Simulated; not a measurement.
Rock-salt RbCl, treated with r²SCANh (plane waves, PAW).

Numerical settings: plane-wave cutoff 520 eV, 8×8×8 k mesh, Fermi–Dirac smearing 0.01 eV, scalar-relativistic PAW data made under PBE.

Response to compression and expansion:

```csv
V (Å³/atom),P (GPa),direct gap at Γ (eV)
34.293,0.97,6.421
35.195,0.44,6.332
36.097,-0.01,6.248
37.000,-0.40,6.169
37.902,-0.73,6.093
```

A straight line through the gaps at Γ against ln V gives a volume deformation potential dE_g(Γ)/d ln V of -3.3 eV: the gap at Γ widens under compression.

Measured, for comparison: band gap 8.5 eV (temperature not stated, no zero-point or thermal correction, our sources range from 8.29 to 8.50; as tabulated in Aguado et al. (1998), arXiv:cond-mat/9809176).

Spin–orbit coupling is not included.

The program is a code for electronic structure.
